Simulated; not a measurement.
TlBr (CsCl type, Pm-3m), plane-wave PAW PBE+D3(BJ), all energies at zero smearing, with the estimated change up to a 700 eV cutoff added, with one set of potentials and settings (totals compare only within such a set). Cell of 2 atoms (1 Tl, 1 Br): -14229.544 eV.

```csv
element,reference phase,E (eV/atom)
Tl,"P6_3/mmc, 2 atoms in the cell",-11444.4724
Br,"Cmce, 4 atoms in the cell",-2783.3876
```

Formation energy per atom, worked out: (-14229.544 − 1×(-11444.4724) − 1×(-2783.3876))/2 = -0.842 eV/atom (-81 kJ per mol of atoms), at 0 K, without zero-point energy or fitted corrections.

Measured, for comparison: ΔH_f (eV/atom) -0.89 [room temperature; 298 K; as given in Amanda Wang, Ryan Kingsbury, Matthew McDermott et al., Scientific Reports (2021), doi:10.1038/s41598-021-94550-5] against -0.84. The calculation is for a static lattice.

Symmetry was held in the PBE+D3(BJ) relaxation; phonons on a q-mesh show no instability. The references are the lowest solids computed at this level, not always the standard phases. Scalar-relativistic: spin–orbit coupling is off unless named, which matters more the heavier the elements.

Potentials: the later of the program's two PAW sets.
